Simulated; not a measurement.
Chalcopyrite CuGaS₂ was calculated with PBEsol+SOC (PAW).

Run with plane-wave cutoff 520 eV, 10×10×10 k mesh, Fermi–Dirac smearing 0.01 eV, PAW data made under PBE.

Cell (measured lattice):

```yaml
crystal:
  lattice:
    - [-2.67560, 2.67560, 5.23900]
    - [2.67560, -2.67560, 5.23900]
    - [2.67560, 2.67560, -5.23900]
  atoms:
    - { symbol: Ga, position: [0.50000, 0.50000, 0.00000] }
    - { symbol: Ga, position: [0.25000, 0.75000, 0.50000] }
    - { symbol: Cu, position: [0.00000, 0.00000, 0.00000] }
    - { symbol: Cu, position: [0.75000, 0.25000, 0.50000] }
    - { symbol: S, position: [0.87500, 0.87867, 0.50367] }
    - { symbol: S, position: [0.12133, 0.62500, 0.99633] }
    - { symbol: S, position: [0.37500, 0.37133, 0.49633] }
    - { symbol: S, position: [0.62867, 0.12500, 0.00367] }
```

Task: Estimate the band gap that the calculation returns.

Result: 
- band gap: 0.66 eV (direct)

Measured, for comparison: band gap 2.5 eV (temperature not stated, no zero-point or thermal correction, direct or pseudo-direct at Γ; as tabulated in Ghosh et al. (2024), arXiv:2401.16805). Computed (rounded) less measured: band gap -1.84 eV.

Note: cell and atoms aren't relaxed at this level (pressure -2.2 GPa).
